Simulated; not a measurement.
Hf, first-principles data

Hf:
```cif
data_Hf2
_chemical_formula_sum 'Hf2'
_space_group_name_H-M_alt 'P 1'
_space_group_IT_number 1
_cell_length_a 3.20478
_cell_length_b 3.20478
_cell_length_c 5.06732
_cell_angle_alpha 90.000
_cell_angle_beta 90.000
_cell_angle_gamma 120.000
loop_
_space_group_symop_operation_xyz
  'x, y, z'
loop_
_atom_site_label
_atom_site_type_symbol
_atom_site_fract_x
_atom_site_fract_y
_atom_site_fract_z
_atom_site_occupancy
Hf1 Hf 0.33333 0.66667 0.75000 1
Hf2 Hf 0.66667 0.33333 0.25000 1
```

Space group P6_3/mmc (No. 194), hcp (Mg type); conventional cell a = b = 3.205 Å, c = 5.067 Å, α = β = 90.00°, γ = 120.00°.

Method: plane-wave PAW PBE. Structure relaxed to zero pressure with the same functional. Other levels are named where they apply.

**Cell and energy**

```yaml
volume_per_atom: 22.54 Å³
density: 13.15 g/cm³
```

**Electronic structure**

```yaml
electronic_character: metallic (no gap)
Density of states at the Fermi level: 0.70 states/eV per atom (mean over ±0.08 eV)
```

Measured values beside these (the calculation is for a static lattice, so differences also hold thermal and zero-point effects unless the basis says static lattice):

| quantity | measured | PBE | basis and source |
|---|---|---|---|
| V (Å³/atom) | 22.30 | 22.54 | static lattice; 0 K; as given in K. Lejaeghere, V. Van Speybroeck, G. Van Oost et al., Critical reviews in solid state and materials sciences (2013), arXiv:1204.2733 |

The cell was relaxed with PBE under the symmetry of its start. No spin polarisation was allowed. Axis ratios of metals converge slowly with the k-mesh, so a and c are less sure than the volume. Scalar-relativistic: spin–orbit coupling is off unless named, which matters more the heavier the elements.

Potentials: the later of the program's two PAW sets.
